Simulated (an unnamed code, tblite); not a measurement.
**The cluster CoCl2: spin states and exact exchange**

Is the doublet the ground state of the cluster CoCl2? Other spin states are computed and compared level by level.

Computed with the unnamed code, Gaussian basis. Level: as each input shows.

Plan: quartet, relaxed (GFN1-xTB, GFN2-xTB, PBE0-D4/def2-TZVP, PBE-D4/def2-TZVP, r2SCAN-D4/def2-TZVP, B2PLYP/def2-TZVP, ωB97X-V/def2-TZVP, revPBE-D4/def2-TZVP, BLYP-D4/def2-TZVP, HSE06-D4/def2-TZVP, HF/STO-3G, CCSD(T)/def2-TZVPP, MP2/def2-TZVP, RPA/def2-TZVP); sextet, relaxed (GFN1-xTB, GFN2-xTB, PBE0-D4/def2-TZVP, PBE-D4/def2-TZVP, r2SCAN-D4/def2-TZVP, B2PLYP/def2-TZVP, ωB97X-V/def2-TZVP, revPBE-D4/def2-TZVP, BLYP-D4/def2-TZVP, HSE06-D4/def2-TZVP, HF/STO-3G, CCSD(T)/def2-TZVPP, MP2/def2-TZVP, RPA/def2-TZVP); the doublet's energies come from earlier runs.

4 further runs of the same task are left out: 1 that didn't finish, 3 set aside as unsound or not needed. Runs told in other sessions of the task aren't counted.

## 1. The structure

The doublet was relaxed beforehand with PBE0-D4/def2-TZVP. At that level it is the lowest of the isomers that a small search found.

3 atoms, charge 0, spin multiplicity 2.

Atoms are counted from 1 here; the program's logs count them from 0.

Bond lengths: Co1–Cl2 2.079 Å, Co1–Cl3 2.079 Å. Angles: Cl2–Co1–Cl3 179.7°.

Coordinates:

```xyz
3
charge 0, multiplicity 2
Co    0.00073   -0.00299    0.00284
Cl    1.93827   -0.21304   -0.72203
Cl   -1.93900    0.21602    0.71919
```

No spin-orbit coupling is included.

## 2. Relaxing the quartet

in.yaml reads:

```yaml
crystal:
  periodic: [false, false, false]
  atoms:
    - {symbol: Co, position_ang: [0.000728, -0.002986, 0.002845]}
    - {symbol: Cl, position_ang: [1.938270, -0.213039, -0.722032]}
    - {symbol: Cl, position_ang: [-1.938998, 0.216015, 0.719187]}
basis:
  gaussian: {orbitals: def2-TZVP}
magnetization: {spin_polarized: true, initial_magnetization: 3}
hamiltonian: {xc: pbe0, dispersion: d4}
scf: {lower_state_search: "off"}
output: {orbitals: {seedname: orbitals}}
relax: {f_tol: 0.02, max_steps: 100}
```

Launch:

```console
$ dft run in.yaml --threads 4 --pin off --events-out ev --progress --plain --max-ram 3916MiB
```

The log of the run (excerpt; [...] marks lines left out):

```text
Functional definition: PBE0
  name "PBE0"
  cite "Adamo & Barone, J. Chem. Phys. 110, 6158 (1999) doi:10.1063/1.478522"
  cite "Perdew, Burke & Ernzerhof, Phys. Rev. Lett. 77, 3865 (1996) doi:10.1103/PhysRevLett.77.3865"
  parent pbe
[...]
969 factors; integrals over basis functions are off by at most 4.1e-4 eV
[...]
mean field -62661.74198998 eV, -2302.7765444775 hartree, gradient 9.4e-6 eV, S^2 3.761249; 0 other end points of the search recorded, 0 dependent functions left out
[...]
reference -62661.74201842 eV, -2302.7765455227 hartree; 32, 29 occupied and 87, 90 virtual orbitals, 969 factors
[...]
relax step   3: F+E_penalty+E_count = -62661.80232708 eV  Δ(F+E_penalty+E_count) = -4.028e-5 eV  max|allowed force component| = 1.731e-3 eV/Å  Δτ_max = 0.0016 Å  (20 SCF iters, accepted)
Total energy: -62661.80235551 eV, -2302.7787628700 hartree
Atom 0 at     0.000410    -0.001684     0.001603 Å, force    -0.000422     0.001731    -0.001651 eV/Å
Atom 1 at     1.947252    -0.214666    -0.724691 Å, force     0.000558    -0.000904     0.000696 eV/Å
Atom 2 at    -1.947662     0.216340     0.723087 Å, force    -0.000136    -0.000827     0.000955 eV/Å
Dipole moment:     0.000386    -0.001584     0.001511 e Å
Checks for a lower state left out: stability, starts, cluster_reference, orbital_swaps, neighbouring_geometries, increment
```

Run time: 7.5 s. Hardware: 4 threads of Arm Neoverse V1, shared host.

Along the way:

| step | energy from step 1 (eV) | largest force component (eV/Å) |
| --- | --- | --- |
| 1 | 0.0000 | 0.1451 |
| 2 | -0.0014 | 0.0229 |
| 3 | -0.0015 | 0.0017 |

Distances of close pairs at the start and the end, largest changes first:

| bond | before (Å) | after (Å) | change (Å) |
| --- | --- | --- | --- |
| Co1–Cl2 | 2.079 | 2.089 | +0.009 |
| Co1–Cl3 | 2.079 | 2.089 | +0.009 |

## 3. Quartet, GFN1-xTB

Tight binding, by tblite at 300 K electronic temperature and without a spin-polarisation term:

```python
tblite.interface.Calculator('GFN1-xTB', numbers, positions, charge=0, uhf=3).singlepoint()
```

Energy -325.9484 eV.

## 4. Quartet, GFN2-xTB

Tight binding, by tblite at 300 K electronic temperature and without a spin-polarisation term:

```python
tblite.interface.Calculator('GFN2-xTB', numbers, positions, charge=0, uhf=3).singlepoint()
```

Energy -346.5385 eV.

## 5. Quartet, PBE0-D4/def2-TZVP

start.molden holds the orbitals of an earlier run on this state, given as this run's starting guess.

in.yaml reads:

```yaml
crystal:
  periodic: [false, false, false]
  atoms:
    - {symbol: Co, position_ang: [0.000410, -0.001684, 0.001603]}
    - {symbol: Cl, position_ang: [1.947252, -0.214666, -0.724691]}
    - {symbol: Cl, position_ang: [-1.947662, 0.216340, 0.723087]}
basis:
  gaussian: {orbitals: def2-TZVP, initial_orbitals: start.molden}
magnetization: {spin_polarized: true, initial_magnetization: 3}
hamiltonian: {xc: pbe0, dispersion: d4}
output: {orbitals: {seedname: orbitals}}
```

Launched as before.

The log of the run (excerpt; [...] marks lines left out):

```text
Functional definition: PBE0
  name "PBE0"
  cite "Adamo & Barone, J. Chem. Phys. 110, 6158 (1999) doi:10.1063/1.478522"
  cite "Perdew, Burke & Ernzerhof, Phys. Rev. Lett. 77, 3865 (1996) doi:10.1103/PhysRevLett.77.3865"
  parent pbe
[...]
863 factors; integrals over basis functions are off by at most 9.5e-4 eV
[...]
mean field -62661.74366349 eV, -2302.7766059781 hartree, gradient 9.9e-6 eV, S^2 3.761115; 4 other end points of the search recorded, 0 dependent functions left out
reference -62661.74369193 eV, -2302.7766070230 hartree; 32, 29 occupied and 87, 90 virtual orbitals, 863 factors
Total energy: -62661.80233431 eV, -2302.7787620908 hartree
```

It took 15 s on 4 threads of Arm Neoverse V1, shared host.

HOMO -8.93 eV, LUMO -3.96 eV (over both spins); ⟨S²⟩ 3.761 (pure: 3.75).

## 6. Quartet, PBE-D4/def2-TZVP

in.yaml, as its differences from that of step 5:

```diff
@@ -9,3 +9,4 @@
 magnetization: {spin_polarized: true, initial_magnetization: 3}
-hamiltonian: {xc: pbe0, dispersion: d4}
+hamiltonian: {xc: pbe, dispersion: d4}
+scf: {omitted_lower_state_checks: [starts]}
 output: {orbitals: {seedname: orbitals}}
```

Same command.

The log of the run (excerpt; [...] marks lines left out):

```text
Functional definition: PBE
  name "PBE"
  cite "Perdew, Burke & Ernzerhof, Phys. Rev. Lett. 77, 3865 (1996) doi:10.1103/PhysRevLett.77.3865"
  parent pbe
[...]
966 factors; their error is unknown
[...]
mean field -62659.66819430 eV, -2302.7003338921 hartree, gradient 9.5e-6 eV, S^2 3.758555; 0 other end points of the search recorded, 0 dependent functions left out
reference -62659.66823332 eV, -2302.7003353260 hartree; 32, 29 occupied and 87, 90 virtual orbitals, 966 factors
Total energy: -62659.73651491 eV, -2302.7028446282 hartree
Checks for a lower state left out: starts
```

Wall time 6.5 s (4 threads of Arm Neoverse V1, shared host).

HOMO -6.59 eV, LUMO -6.17 eV (over both spins); ⟨S²⟩ 3.759 (pure: 3.75).

## 7. Quartet, r2SCAN-D4/def2-TZVP

in.yaml, as its differences from that of step 6:

```diff
@@ -9,3 +9,3 @@
 magnetization: {spin_polarized: true, initial_magnetization: 3}
-hamiltonian: {xc: pbe, dispersion: d4}
+hamiltonian: {xc: r2scan, dispersion: d4}
 scf: {omitted_lower_state_checks: [starts]}
```

The command is unchanged.

The log of the run (excerpt; [...] marks lines left out):

```text
Functional definition: r2SCAN
  name "r2SCAN"
  cite "Furness, Kaplan, Ning, Perdew & Sun, J. Phys. Chem. Lett. 11, 8208 (2020) doi:10.1021/acs.jpclett.0c02405"
  cite "Furness, Kaplan, Ning, Perdew & Sun, J. Phys. Chem. Lett. 11, 9248 (2020) doi:10.1021/acs.jpclett.0c03077"
  parent r2scan
[...]
966 factors; their error is unknown
[...]
mean field -62674.36605443 eV, -2303.2404702890 hartree, gradient 2.4e-6 eV, S^2 3.761242; 0 other end points of the search recorded, 0 dependent functions left out
reference -62674.36606747 eV, -2303.2404707685 hartree; 32, 29 occupied and 87, 90 virtual orbitals, 966 factors
Total energy: -62674.38103184 eV, -2303.2410206987 hartree
Checks for a lower state left out: starts
```

It took 15 s on 4 threads of Arm Neoverse V1, shared host.

From the report: HOMO -7.14 eV, LUMO -5.58 eV (over both spins); ⟨S²⟩ 3.761 (pure: 3.75).

## 8. Quartet, B2PLYP/def2-TZVP

in.yaml, as its differences from that of step 7:

```diff
@@ -9,4 +9,3 @@
 magnetization: {spin_polarized: true, initial_magnetization: 3}
-hamiltonian: {xc: r2scan, dispersion: d4}
+hamiltonian: {xc: {name: B2PLYP}}
 scf: {omitted_lower_state_checks: [starts]}
-output: {orbitals: {seedname: orbitals}}
```

The command is unchanged.

The log of the run (excerpt; [...] marks lines left out):

```text
Functional definition: B2PLYP
  name "B2PLYP"
  cite "Grimme, J. Chem. Phys. 124, 034108 (2006) doi:10.1063/1.2148954"
  cite "Becke, Phys. Rev. A 38, 3098 (1988) doi:10.1103/PhysRevA.38.3098"
  cite "Lee, Yang & Parr, Phys. Rev. B 37, 785 (1988) doi:10.1103/PhysRevB.37.785"
[...]
863 factors; integrals over basis functions are off by at most 9.5e-4 eV
[...]
mean field -62655.61512474 eV, -2302.5513863328 hartree, gradient 1.0e-5 eV, S^2 3.762261; 0 other end points of the search recorded, 0 dependent functions left out
15 core orbitals not correlated: weight in the atoms' cores, before any rotation towards them, 1.000 or more for the frozen orbitals, at most 0.000 for the correlated occupied ones
reference -62655.61527269 eV, -2302.5513917701 hartree; 17, 14 occupied and 87, 90 virtual orbitals, 863 factors
second order -28.11123457 eV of doubles, -0.00000000 eV of singles
Total energy: -62663.20530603 eV, -2302.8303203505 hartree
Checks for a lower state left out: starts
```

It took 8.5 s on 4 threads of Arm Neoverse V1, shared host.

Report: ⟨S²⟩ 3.762 (pure: 3.75).

## 9. Quartet, ωB97X-V/def2-TZVP

in.yaml, as its differences from that of step 8:

```diff
@@ -9,3 +9,4 @@
 magnetization: {spin_polarized: true, initial_magnetization: 3}
-hamiltonian: {xc: {name: B2PLYP}}
+hamiltonian: {xc: {name: wB97X-V}}
 scf: {omitted_lower_state_checks: [starts]}
+output: {orbitals: {seedname: orbitals}}
```

Same command.

The log of the run (excerpt; [...] marks lines left out):

```text
Functional definition: wB97X-V
  name "wB97X-V"
  cite "Mardirossian & Head-Gordon, Phys. Chem. Chem. Phys. 16, 9904 (2014) doi:10.1039/C3CP54374A"
  cite "Becke, J. Chem. Phys. 107, 8554 (1997) doi:10.1063/1.475007"
  cite "Vydrov & Van Voorhis, J. Chem. Phys. 133, 244103 (2010) doi:10.1063/1.3521275"
[...]
      + integral(e_c_pw_opposite_spin*poly(b97_u_opposite, cos0, cos1)) + vv10(b, c)
[...]
863 factors; integrals over basis functions are off by at most 9.5e-4 eV
153 factors; integrals over basis functions are off by at most 6.0e-5 eV
[...]
mean field -62668.20400836 eV, -2303.0140192731 hartree, gradient 5.6e-6 eV, S^2 3.761231; 0 other end points of the search recorded, 0 dependent functions left out
reference -62668.20400693 eV, -2303.0140192205 hartree; 32, 29 occupied and 87, 90 virtual orbitals, 863 factors
Total energy: -62668.20400693 eV, -2303.0140192205 hartree
Checks for a lower state left out: starts
```

Run time: 26 s. Hardware: 4 threads of Arm Neoverse V1, shared host; peak memory 0.55 GiB.

Report: HOMO -11.57 eV, LUMO -1.83 eV (over both spins); ⟨S²⟩ 3.761 (pure: 3.75).

## 10. Quartet, revPBE-D4/def2-TZVP

in.yaml, as its differences from that of step 9:

```diff
@@ -9,3 +9,3 @@
 magnetization: {spin_polarized: true, initial_magnetization: 3}
-hamiltonian: {xc: {name: wB97X-V}}
+hamiltonian: {xc: {name: revPBE}, dispersion: d4}
 scf: {omitted_lower_state_checks: [starts]}
```

Launched as before.

The log of the run (excerpt; [...] marks lines left out):

```text
Functional definition: revPBE
  name "revPBE"
  cite "Zhang & Yang, Phys. Rev. Lett. 80, 890 (1998) doi:10.1103/PhysRevLett.80.890"
  cite "Perdew, Burke & Ernzerhof, Phys. Rev. Lett. 77, 3865 (1996) doi:10.1103/PhysRevLett.77.3865"
[...]
966 factors; their error is unknown
[...]
mean field -62669.03137821 eV, -2303.0444245542 hartree, gradient 6.5e-6 eV, S^2 3.758632; 0 other end points of the search recorded, 0 dependent functions left out
reference -62669.03142679 eV, -2303.0444263394 hartree; 32, 29 occupied and 87, 90 virtual orbitals, 966 factors
Total energy: -62669.18681643 eV, -2303.0501368032 hartree
Checks for a lower state left out: starts
```

It took 7 s on 4 threads of Arm Neoverse V1, shared host.

HOMO -6.53 eV, LUMO -6.05 eV (over both spins); ⟨S²⟩ 3.759 (pure: 3.75).

## 11. Quartet, BLYP-D4/def2-TZVP

in.yaml, as its differences from that of step 10:

```diff
@@ -9,3 +9,3 @@
 magnetization: {spin_polarized: true, initial_magnetization: 3}
-hamiltonian: {xc: {name: revPBE}, dispersion: d4}
+hamiltonian: {xc: {name: BLYP}, dispersion: d4}
 scf: {omitted_lower_state_checks: [starts]}
```

The command is unchanged.

The log of the run (excerpt; [...] marks lines left out):

```text
Functional definition: BLYP
  name "BLYP"
  cite "Becke, Phys. Rev. A 38, 3098 (1988) doi:10.1103/PhysRevA.38.3098"
  cite "Lee, Yang & Parr, Phys. Rev. B 37, 785 (1988) doi:10.1103/PhysRevB.37.785"
[...]
966 factors; their error is unknown
[...]
mean field -62678.40791442 eV, -2303.3890059042 hartree, gradient 4.4e-6 eV, S^2 3.758842; 0 other end points of the search recorded, 0 dependent functions left out
reference -62678.40822719 eV, -2303.3890173983 hartree; 32, 29 occupied and 87, 90 virtual orbitals, 966 factors
Total energy: -62678.55179544 eV, -2303.3942934340 hartree
Checks for a lower state left out: starts
```

Run time: 6.5 s. Hardware: 4 threads of Arm Neoverse V1, shared host.

HOMO -6.53 eV, LUMO -6.06 eV (over both spins); ⟨S²⟩ 3.759 (pure: 3.75).

## 12. Quartet, HSE06-D4/def2-TZVP

in.yaml, as its differences from that of step 11:

```diff
@@ -9,3 +9,3 @@
 magnetization: {spin_polarized: true, initial_magnetization: 3}
-hamiltonian: {xc: {name: BLYP}, dispersion: d4}
+hamiltonian: {xc: hse06, dispersion: d4}
 scf: {omitted_lower_state_checks: [starts]}
```

Same command.

The log of the run (excerpt; [...] marks lines left out):

```text
Functional definition: HSE06
  name "HSE06"
  cite "Heyd, Scuseria & Ernzerhof, J. Chem. Phys. 118, 8207 (2003) doi:10.1063/1.1564060"
  cite "Krukau, Vydrov, Izmaylov & Scuseria, J. Chem. Phys. 125, 224106 (2006) doi:10.1063/1.2404663"
  cite "Heyd & Scuseria, J. Chem. Phys. 120, 7274 (2004) doi:10.1063/1.1668634"
  cite "Ernzerhof & Perdew, J. Chem. Phys. 109, 3313 (1998) doi:10.1063/1.476928"
[...]
863 factors; integrals over basis functions are off by at most 9.5e-4 eV
57 factors; integrals over basis functions are off by at most 1.0e-6 eV
[...]
mean field -62661.18808960 eV, -2302.7561890139 hartree, gradient 2.4e-6 eV, S^2 3.761163; 0 other end points of the search recorded, 0 dependent functions left out
reference -62661.18812748 eV, -2302.7561904061 hartree; 32, 29 occupied and 87, 90 virtual orbitals, 863 factors
Total energy: -62661.24429986 eV, -2302.7582547029 hartree
Checks for a lower state left out: starts
```

Wall time 7.5 s (4 threads of Arm Neoverse V1, shared host).

HOMO -8.50 eV, LUMO -4.35 eV (over both spins); ⟨S²⟩ 3.761 (pure: 3.75).

(Part 1 of 3 ends here.)
